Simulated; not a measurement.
**CHOSi (quartet): one geometry, many settings at a displaced geometry (v1)**

What do other methods and options give for CHOSi (quartet) at this geometry, and how long do they take?

Computed with an electronic-structure code, Gaussian basis. Level: the settings change from run to run.

20 further runs of the same task are left out: 10 that didn't finish, 10 set aside as unsound or not needed. Runs told in other sessions of the task aren't counted.

**1. The geometry**

The geometry is a PBE0/def2-TZVP stationary point (not a proven minimum) with its atoms shifted at random (size 0.040 Å).

4 atoms, charge 0, spin multiplicity 4.

Atoms are counted from 1 here; the program's logs count them from 0.

Bond lengths: C1–Si2 1.824 Å, C1–H4 1.086 Å, Si2–O3 1.531 Å. Angles: Si2–C1–H4 148.2°, C1–Si2–O3 125.6°.

As a file:

| atom | x (Å) | y (Å) | z (Å) |
| --- | --- | --- | --- |
| C1 | -0.0118 | -0.2354 | 1.6639 |
| Si2 | -0.0126 | 0.3996 | -0.0463 |
| O3 | 0.0353 | -0.4560 | -1.3146 |
| H4 | -0.0675 | -1.0899 | 2.3314 |

**2. CASSCF(7,6)/STO-3G**

in.yaml reads:

```yaml
crystal:
  periodic: [false, false, false]
  atoms:
    - {symbol: C, position_ang: [-0.011813, -0.235365, 1.663884]}
    - {symbol: Si, position_ang: [-0.012646, 0.399560, -0.046326]}
    - {symbol: O, position_ang: [0.035318, -0.456041, -1.314627]}
    - {symbol: H, position_ang: [-0.067459, -1.089909, 2.331402]}
basis:
  gaussian: {orbitals: STO-3G}
magnetization: {spin_polarized: false, initial_magnetization: 3}
correlation: {active_space: {window: {electrons: 7, orbitals: 6}}}
scf: {lower_state_search: light}
```

On the command line:

```console
$ dft run in.yaml --threads 1 --pin off --events-out ev --progress --plain --max-ram 2393MiB
```

The program printed:

```text
Functional definition: HF
  name "HF"
  cite "Fock, Z. Phys. 61, 126 (1930) doi:10.1007/BF01340294"
  parent pbe
  exchange = exact_x
  correlation = 0
243 factors; integrals over basis functions are off by at most 3.3e-5 eV
mean field evaluation 1: about -10802.8942 eV, gradient 3.1e1 eV
mean field evaluation 2: about -10802.9346 eV, gradient 3.1e1 eV
mean field evaluation 4: about -10807.9951 eV, gradient 1.1e1 eV
mean field evaluation 8: about -10809.0827 eV, gradient 1.4e0 eV
mean field evaluation 16: about -10809.4328 eV, gradient 1.0e-5 eV
mean field evaluation 32: about -10809.4316 eV, gradient 1.7e-1 eV
mean field evaluation 64: about -10808.9852 eV, gradient 2.5e0 eV
mean field -10809.43282377 eV, -397.2393293770 hartree, gradient 2.3e-6 eV, S^2 3.750000; 8 other end points of the search recorded, 0 dependent functions left out
reference -10809.43282377 eV, -397.2393293770 hartree; 16, 13 occupied and 4, 7 virtual orbitals, 243 factors
state -10810.96980432 eV, -397.2958123702 hartree
Total energy: -10810.96980432 eV, -397.2958123702 hartree
```

It took 0.58 s on 1 thread of Arm Neoverse N1, shared host.

From the report: 90 determinants; active occupations 1.93, 1.86, 1.06, 1.01, 1.00, 0.14.

**3. MP2 on UHF/cc-pVDZ**

in.yaml reads:

```yaml
crystal:
  periodic: [false, false, false]
  atoms:
    - {symbol: C, position_ang: [-0.011813, -0.235365, 1.663884]}
    - {symbol: Si, position_ang: [-0.012646, 0.399560, -0.046326]}
    - {symbol: O, position_ang: [0.035318, -0.456041, -1.314627]}
    - {symbol: H, position_ang: [-0.067459, -1.089909, 2.331402]}
basis:
  gaussian: {orbitals: cc-pVDZ, point_charges: [{charge: -0.50, position_ang: [4.844, -0.822, 0.367]}]}
magnetization: {spin_polarized: true, initial_magnetization: 3}
correlation: {method: mp2, electrons: outside_noble_gas}
output: {forces: true}
```

Launched as before.

The program printed (excerpt; [...] marks lines left out):

```text
Functional definition: HF
  name "HF"
  cite "Fock, Z. Phys. 61, 126 (1930) doi:10.1007/BF01340294"
  parent pbe
[...]
490 factors; integrals over basis functions are off by at most 7.8e-4 eV
[...]
mean field -10942.24778905 eV, -402.1201893255 hartree, gradient 4.2e-6 eV, S^2 3.790521; 5 other end points of the search recorded, 0 dependent functions left out
7 core orbitals not correlated: weight in the atoms' cores, before any rotation towards them, 1.000 or more for the frozen orbitals, at most 0.000 for the correlated occupied ones
reference -10942.24778905 eV, -402.1201893255 hartree; 9, 6 occupied and 35, 38 virtual orbitals, 490 factors
second order -9.37933569 eV of doubles, -0.00000000 eV of singles
[...]
Total energy: -10951.62712474 eV, -402.4648735546 hartree
Atom 0 at    -0.011813    -0.235365     1.663884 Å, force    -0.151136     0.057783     0.603837 eV/Å
Atom 1 at    -0.012646     0.399560    -0.046326 Å, force     0.170756     1.129837     0.684166 eV/Å
Atom 2 at     0.035318    -0.456041    -1.314627 Å, force    -0.090139    -0.920064    -1.499176 eV/Å
Atom 3 at    -0.067459    -1.089909     2.331402 Å, force     0.090950    -0.286286     0.181316 eV/Å
Dipole moment:     0.030573     0.171013     0.634343 e Å
```

It took 2.6 s on 1 thread of Arm Neoverse N1, shared host.

From the report: ⟨S²⟩ of the determinant 3.791 (pure quartet: 3.75).

**4. CCSD on UHF/6-31G***

Edit in.yaml of step 3 so:

```diff
@@ -8,5 +8,4 @@
 basis:
-  gaussian: {orbitals: cc-pVDZ, point_charges: [{charge: -0.50, position_ang: [4.844, -0.822, 0.367]}]}
+  gaussian: {orbitals: "6-31G*"}
 magnetization: {spin_polarized: true, initial_magnetization: 3}
-correlation: {method: mp2, electrons: outside_noble_gas}
-output: {forces: true}
+correlation: {method: ccsd, electrons: outside_noble_gas, diis_vectors: 1}
```

The command is unchanged.

The program printed (excerpt; [...] marks lines left out):

```text
Functional definition: HF
  name "HF"
  cite "Fock, Z. Phys. 61, 126 (1930) doi:10.1007/BF01340294"
  parent pbe
[...]
466 factors; integrals over basis functions are off by at most 1.1e-3 eV
[...]
mean field -10941.80385198 eV, -402.1038749391 hartree, gradient 2.4e-6 eV, S^2 3.784882; 6 other end points of the search recorded, 0 dependent functions left out
determinant -10941.80385198 eV, -402.1038749391 hartree, with singles and doubles -10951.41120604 eV, -402.4569386888 hartree
determinant -10939.57335176 eV, -402.0219055682 hartree, with singles and doubles -10948.20302938 eV, -402.3390403711 hartree
determinant -10939.12105331 eV, -402.0052839067 hartree, with singles and doubles -10948.08894437 eV, -402.3348478245 hartree
7 core orbitals not correlated: weight in the atoms' cores, before any rotation towards them, 1.000 or more for the frozen orbitals, at most 0.000 for the correlated occupied ones
reference -10941.80385198 eV, -402.1038749391 hartree; 9, 6 occupied and 35, 38 virtual orbitals, 466 factors
second order -9.07958818 eV of doubles, -0.00000000 eV of singles
cycle   1  -9.60852906 eV  change   -1.2e-3 eV  update   2.9e-3
[...]
cycle  19  -9.61018153 eV  change    5.9e-6 eV  update   9.0e-6
Total energy: -10951.41403351 eV, -402.4570425964 hartree
```

Run time: 10 s. Hardware: 1 thread of Arm Neoverse N1, shared host.

From the report: ⟨S²⟩ of the determinant 3.785 (pure quartet: 3.75); correlation -9.6102 eV; T1 0.031; largest double amplitude 0.05.

**5. MRCISD+Q(3,5)/6-31G**

in.yaml reads:

```yaml
crystal:
  periodic: [false, false, false]
  atoms:
    - {symbol: C, position_ang: [-0.011813, -0.235365, 1.663884]}
    - {symbol: Si, position_ang: [-0.012646, 0.399560, -0.046326]}
    - {symbol: O, position_ang: [0.035318, -0.456041, -1.314627]}
    - {symbol: H, position_ang: [-0.067459, -1.089909, 2.331402]}
basis:
  gaussian: {orbitals: 6-31G, point_charges: [{charge: 0.50, position_ang: [4.346, -0.352, 0.353]}]}
magnetization: {spin_polarized: false, initial_magnetization: 3}
hamiltonian: {pseudopotentials: {relativity: none}}
correlation: {method: fic_mrcisd_q, electrons: outside_noble_gas, active_space: {window: {electrons: 3, orbitals: 5}}}
```

Launched as before.

The program printed (excerpt; [...] marks lines left out):

```text
Functional definition: HF
  name "HF"
  cite "Fock, Z. Phys. 61, 126 (1930) doi:10.1007/BF01340294"
  parent pbe
[...]
375 factors; integrals over basis functions are off by at most 2.6e-4 eV
[...]
mean field -10938.75665663 eV, -401.9918925756 hartree, gradient 1.5e-6 eV, S^2 3.750000; 4 other end points of the search recorded, 0 dependent functions left out
reference -10938.75665663 eV, -401.9918925756 hartree; 16, 13 occupied and 17, 20 virtual orbitals, 375 factors
state -10938.87397807 eV, -401.9962040590 hartree
contracted CI cycle   1: correlation 0.00000000 eV, 0.0000000000 hartree, residual 2.18e1 eV
contracted CI cycle   2: correlation -5.72945467 eV, -0.2105535755 hartree, residual 4.19e0 eV
contracted CI cycle   3: correlation -6.08314699 eV, -0.2235515286 hartree, residual 1.66e0 eV
contracted CI cycle   4: correlation -6.13739659 eV, -0.2255451645 hartree, residual 5.95e-1 eV
contracted CI cycle   5: correlation -6.14608843 eV, -0.2258645840 hartree, residual 2.43e-1 eV
contracted CI cycle   6: correlation -6.14738279 eV, -0.2259121506 hartree, residual 9.79e-2 eV
contracted CI cycle   7: correlation -6.14759134 eV, -0.2259198149 hartree, residual 3.86e-2 eV
contracted CI cycle   8: correlation -6.14762553 eV, -0.2259210713 hartree, residual 1.52e-2 eV
contracted CI cycle   9: correlation -6.14763091 eV, -0.2259212688 hartree, residual 5.91e-3 eV
contracted CI cycle  10: correlation -6.14763164 eV, -0.2259212958 hartree, residual 2.37e-3 eV
contracted CI cycle  11: correlation -6.14763177 eV, -0.2259213004 hartree, residual 9.87e-4 eV
state -10938.87397807 eV, -401.9962040590 hartree; corrected -10945.72841000 eV, -402.2480997862 hartree
Total energy: -10945.72841000 eV, -402.2480997862 hartree
```

It took 2.4 s on 1 thread of Arm Neoverse N1, shared host.

From the report: 10 determinants; active occupations 1.00, 1.00, 1.00, 0.00, 0.00.

**6. BCCD(T) on ROHF/6-31G***

in.yaml reads:

```yaml
crystal:
  periodic: [false, false, false]
  atoms:
    - {symbol: C, position_ang: [-0.011813, -0.235365, 1.663884]}
    - {symbol: Si, position_ang: [-0.012646, 0.399560, -0.046326]}
    - {symbol: O, position_ang: [0.035318, -0.456041, -1.314627]}
    - {symbol: H, position_ang: [-0.067459, -1.089909, 2.331402]}
basis:
  gaussian: {orbitals: "6-31G*"}
magnetization: {spin_polarized: false, initial_magnetization: 3}
correlation: {method: bccd_t, electrons: outside_noble_gas}
output: {forces: true}
```

The command is unchanged.

The program printed (excerpt; [...] marks lines left out):

```text
Functional definition: HF
  name "HF"
  cite "Fock, Z. Phys. 61, 126 (1930) doi:10.1007/BF01340294"
  parent pbe
[...]
466 factors; integrals over basis functions are off by at most 1.1e-3 eV
[...]
mean field -10941.53014141 eV, -402.0938162614 hartree, gradient 6.1e-6 eV, S^2 3.750000; 2 other end points of the search recorded, 0 dependent functions left out
[...]
7 core orbitals not correlated: weight in the atoms' cores, before any rotation towards them, 1.000 or more for the frozen orbitals, at most 0.000 for the correlated occupied ones
reference -10941.53014141 eV, -402.0938162614 hartree; 9, 6 occupied and 35, 38 virtual orbitals, 466 factors
second order -9.23281060 eV of doubles, -0.14284496 eV of singles
cycle   1  -9.28870412 eV  change    9.1e-2 eV  update   1.4e-1
[...]
cycle  19  -9.81694744 eV  change    1.0e-6 eV  update   1.0e-6
perturbative correction -0.42307109 eV, -0.0155475759 hartree
[...]
Total energy: -10951.77015994 eV, -402.4701300015 hartree
Atom 0 at    -0.011813    -0.235365     1.663884 Å, force    -0.083577    -0.094519     0.274621 eV/Å
Atom 1 at    -0.012646     0.399560    -0.046326 Å, force     0.022584     0.927795     0.574548 eV/Å
Atom 2 at     0.035318    -0.456041    -1.314627 Å, force     0.013584    -0.727466    -0.916656 eV/Å
Atom 3 at    -0.067459    -1.089909     2.331402 Å, force     0.047409    -0.105811     0.067486 eV/Å
Dipole moment:    -0.030859     0.143705     0.652809 e Å
```

Wall time 18 s (1 thread of Arm Neoverse N1, shared host).

From the report: correlation -10.2400 eV; largest double amplitude 0.05.

**7. CISD/cc-pVDZ**

Edit in.yaml of step 6 so:

```diff
@@ -8,5 +8,5 @@
 basis:
-  gaussian: {orbitals: "6-31G*"}
+  gaussian: {orbitals: cc-pVDZ}
 magnetization: {spin_polarized: false, initial_magnetization: 3}
-correlation: {method: bccd_t, electrons: outside_noble_gas}
-output: {forces: true}
+correlation: {active_space: {ras: {orbitals: [6, 3, 35], electrons: 15, max_holes: 2, max_particles: 2}, fixed_orbitals: true}}
+scf: {lower_state_search: off}
```

Same command.

The program printed (excerpt; [...] marks lines left out):

```text
Functional definition: HF
  name "HF"
  cite "Fock, Z. Phys. 61, 126 (1930) doi:10.1007/BF01340294"
  parent pbe
[...]
490 factors; integrals over basis functions are off by at most 7.8e-4 eV
[...]
mean field -10941.92674411 eV, -402.1083911419 hartree, gradient 1.4e-6 eV, S^2 3.750000; 0 other end points of the search recorded, 0 dependent functions left out
reference -10941.92674411 eV, -402.1083911419 hartree; 16, 13 occupied and 35, 38 virtual orbitals, 490 factors
state -10951.16453010 eV, -402.4478735152 hartree
Total energy: -10951.16453010 eV, -402.4478735152 hartree
Checks for a lower state left out: stability, starts, cluster_reference, orbital_swaps, neighbouring_geometries, increment
```

Run time: 40 s. Hardware: 1 thread of Arm Neoverse N1, shared host.

From the report: 579,664 determinants.

**8. All runs side by side**

| level | correlated | functions | energy (eV) | time |
| --- | --- | --- | --- | --- |
| CASSCF(7,6)/STO-3G |  | 20 | -10810.9698 | 0.58 s |
| MP2 on UHF/cc-pVDZ (beside a point charge) | outside noble gas | 51 | -10951.6271 | 2.6 s |
| CCSD on UHF/6-31G* | outside noble gas | 51 | -10951.4140 | 10 s |
| MRCISD+Q(3,5)/6-31G (beside a point charge) | outside noble gas | 33 | -10945.7284 | 2.4 s |
| BCCD(T) on ROHF/6-31G* | outside noble gas | 51 | -10951.7702 | 18 s |
| CISD/cc-pVDZ | outside noble gas | 51 | -10951.1645 | 40 s |

**9. Summary of results**

```
quantity                       value
    runs                           6
quickest  CASSCF(7,6)/STO-3G, 0.58 s
 slowest          CISD/cc-pVDZ, 40 s
```

**Reading.** Total energies in different bases, with other cores or another treatment of relativity can't be set against each other. CISD/cc-pVDZ took 69 times as long as CASSCF(7,6)/STO-3G; the jobs differ in more than the method.
